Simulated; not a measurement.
# AlBH₂ (singlet): correlated methods under varied settings at scale of all distances = 0.872, part 2 of 2

Gaussian basis; the settings change from run to run. Earlier steps stand in the parts before.

## Step 9: MRCISD+Q(relaxed)(4,3)/STO-3G

Input file in.yaml:

```yaml
crystal:
  periodic: [false, false, false]
  atoms:
    - {symbol: B, position_ang: [0.000000, 0.000000, 1.294733]}
    - {symbol: Al, position_ang: [0.000000, 0.000000, -0.658940]}
    - {symbol: H, position_ang: [0.000000, 0.876343, 1.876039]}
    - {symbol: H, position_ang: [0.000000, -0.876343, 1.876039]}
basis:
  gaussian: {orbitals: STO-3G, fitting: {mean_field: def2-universal-jkfit}}
correlation: {method: fic_mrcisd_q_relaxed, electrons: outside_noble_gas, active_space: {window: {electrons: 4, orbitals: 3}}}
```

Started as:

```console
> dft run in.yaml --threads 1 --pin off --events-out ev --progress --plain --max-ram 2393MiB
```

Output:

```text
Functional definition: HF
  name "HF"
  cite "Fock, Z. Phys. 61, 126 (1930) doi:10.1007/BF01340294"
  parent pbe
  exchange = exact_x
  correlation = 0
239 factors; integrals over basis functions are off by at most 7.0e-3 eV
mean field evaluation 1: about -7194.1239 eV, gradient 9.7e0 eV
mean field evaluation 2: about -7194.5552 eV, gradient 2.5e0 eV
mean field evaluation 4: about -7194.5859 eV, gradient 9.4e-2 eV
mean field evaluation 8: about -7185.3711 eV, gradient 3.0e1 eV
mean field evaluation 16: about -7194.0426 eV, gradient 6.8e0 eV
mean field -7194.58591780 eV, -264.3961558137 hartree, gradient 3.7e-7 eV, S^2 0.000000; 4 other end points of the search recorded, 0 dependent functions left out; unrestricted orbitals would lower it
reference -7194.58591780 eV, -264.3961558137 hartree; 10, 10 occupied and 6, 6 virtual orbitals, 239 factors
state -7194.97382412 eV, -264.4104111082 hartree
contracted CI cycle   1: correlation 0.00000000 eV, 0.0000000000 hartree, residual 8.07e0 eV
contracted CI cycle   2: correlation -1.43953982 eV, -0.0529021128 hartree, residual 1.69e0 eV
contracted CI cycle   3: correlation -1.53078849 eV, -0.0562554396 hartree, residual 6.43e-1 eV
contracted CI cycle   4: correlation -1.54385175 eV, -0.0567355052 hartree, residual 3.04e-1 eV
contracted CI cycle   5: correlation -1.54743248 eV, -0.0568670946 hartree, residual 1.76e-1 eV
contracted CI cycle   6: correlation -1.54856739 eV, -0.0569088019 hartree, residual 1.03e-1 eV
contracted CI cycle   7: correlation -1.54895114 eV, -0.0569229044 hartree, residual 5.31e-2 eV
contracted CI cycle   8: correlation -1.54905325 eV, -0.0569266569 hartree, residual 2.69e-2 eV
contracted CI cycle   9: correlation -1.54907565 eV, -0.0569274800 hartree, residual 1.05e-2 eV
contracted CI cycle  10: correlation -1.54907851 eV, -0.0569275854 hartree, residual 4.42e-3 eV
contracted CI cycle  11: correlation -1.54907895 eV, -0.0569276015 hartree, residual 1.22e-3 eV
state -7194.97382412 eV, -264.4104111082 hartree; corrected -7196.60082087 eV, -264.4702021358 hartree
Total energy: -7196.60082087 eV, -264.4702021358 hartree
```

Wall time 0.48 s (1 thread of Intel Xeon Platinum 8375C at 2.90GHz, shared host).

From the report: 5 determinants; active occupations 2.00, 1.95, 0.05.

## Step 10: CCSD(T) on RHF/def2-SVP

Input file in.yaml:

```yaml
crystal:
  periodic: [false, false, false]
  atoms:
    - {symbol: B, position_ang: [0.000000, 0.000000, 1.294733]}
    - {symbol: Al, position_ang: [0.000000, 0.000000, -0.658940]}
    - {symbol: H, position_ang: [0.000000, 0.876343, 1.876039]}
    - {symbol: H, position_ang: [0.000000, -0.876343, 1.876039]}
basis:
  gaussian: {orbitals: def2-SVP}
magnetization: {spin_polarized: false}
correlation: {method: ccsd_t, electrons: outside_noble_gas}
```

Same command.

Output:

```text
Functional definition: HF
  name "HF"
  cite "Fock, Z. Phys. 61, 126 (1930) doi:10.1007/BF01340294"
  parent pbe
  exchange = exact_x
  correlation = 0
406 factors; integrals over basis functions are off by at most 8.7e-4 eV
mean field evaluation 1: about -7272.8021 eV, gradient 2.7e1 eV
mean field evaluation 2: about -7272.8049 eV, gradient 2.7e1 eV
mean field evaluation 4: about -7277.0745 eV, gradient 3.0e0 eV
mean field evaluation 8: about -7277.2446 eV, gradient 5.0e-2 eV
mean field evaluation 16: about -7278.6262 eV, gradient 3.6e0 eV
mean field evaluation 32: about -7277.2445 eV, gradient 6.1e-2 eV
mean field evaluation 64: about -7269.8159 eV, gradient 9.7e0 eV
mean field evaluation 96: about -7269.9516 eV, gradient 4.8e-2 eV
mean field -7279.93842620 eV, -267.5328026433 hartree, gradient 8.8e-7 eV, S^2 0.000000; 4 other end points of the search recorded, 0 dependent functions left out; unrestricted orbitals would lower it
determinant -7279.93842620 eV, -267.5328026433 hartree, with singles and doubles -7284.31350887 eV, -267.6935839661 hartree
determinant -7277.24449968 eV, -267.4338026697 hartree, with singles and doubles -7282.28232978 eV, -267.6189395112 hartree
6 core orbitals not correlated: weight in the atoms' cores, before any rotation towards them, 1.000 or more for the frozen orbitals, at most 0.000 for the correlated occupied ones
reference -7279.93842620 eV, -267.5328026433 hartree; 4, 4 occupied and 32, 32 virtual orbitals, 406 factors
second order -3.39363255 eV of doubles, -0.00000000 eV of singles
cycle   1  -4.37533272 eV  change   -2.5e-4 eV  update   1.8e-3
cycle   2  -4.37582669 eV  change   -4.9e-4 eV  update   1.4e-3
cycle   3  -4.37603385 eV  change   -2.1e-4 eV  update   7.7e-4
cycle   4  -4.37601618 eV  change    1.8e-5 eV  update   3.6e-4
cycle   5  -4.37639152 eV  change   -3.8e-4 eV  update   9.3e-5
cycle   6  -4.37649775 eV  change   -1.1e-4 eV  update   2.1e-5
cycle   7  -4.37651104 eV  change   -1.3e-5 eV  update   8.0e-6
cycle   8  -4.37650636 eV  change    4.7e-6 eV  update   3.3e-6
perturbative correction -0.09399835 eV, -0.0034543756 hartree
Total energy: -7284.40893091 eV, -267.6970906612 hartree
```

Wall time 0.78 s (1 thread of Intel Xeon Platinum 8375C at 2.90GHz, shared host).

From the report: correlation -4.4705 eV; T1 0.013; largest double amplitude 0.11.

## Step 11: The runs in one table

Where basis and cores are those of an earlier FCI/6-31G run (-7284.6126 eV), and the state is the same kind, the miss against it is given. † marks a result that the program doubts.

| level | correlated | functions | energy (eV) | from FCI (meV) | time |
| --- | --- | --- | --- | --- | --- |
| MP2 on RHF/6-31G | valence | 26 | -7283.8137 | 798.9 | 0.18 s |
| CASCI(2,4)/6-31G |  | 26 | -7282.0320 | 2580.7 | 0.27 s |
| CASSCF(10,6)/6-31G |  | 26 | -7282.1861 | 2426.5 | 1.3 s |
| CCSDT(Q) on UHF/6-31G | outside noble gas | 26 | -7284.6103 | 2.3 | 6 s |
| CISD/6-31G | outside noble gas | 26 | -7284.3855 | 227.2 | 0.6 s |
| NEVPT2(10,7)/6-31G (mean of several states, relativity set) † | all | 26 | -7294.7472 |  | 3.8 s |
| CISD/cc-pVDZ | outside noble gas | 42 | -7286.7434 |  | 1.6 s |
| MRCISD+Q(relaxed)(4,3)/STO-3G | outside noble gas | 16 | -7196.6008 |  | 0.48 s |
| CCSD(T) on RHF/def2-SVP | outside noble gas | 42 | -7284.4089 |  | 0.78 s |

## Step 12: Outcome

This closing draws on all 2 parts.

| quantity | value |
| --- | --- |
| runs | 9 |
| quickest | MP2 on RHF/6-31G, 0.18 s |
| slowest | CCSDT(Q) on UHF/6-31G, 6 s |

**Reading.** Total energies in different bases, with other cores or another treatment of relativity can't be set against each other. CCSDT(Q) on UHF/6-31G took 33 times as long as MP2 on RHF/6-31G; the jobs differ in more than the method. Among the correlated runs with a miss given, it spans +2 to +799 meV. Hartree-Fock, CASSCF and CASCI lack dynamic correlation by design.
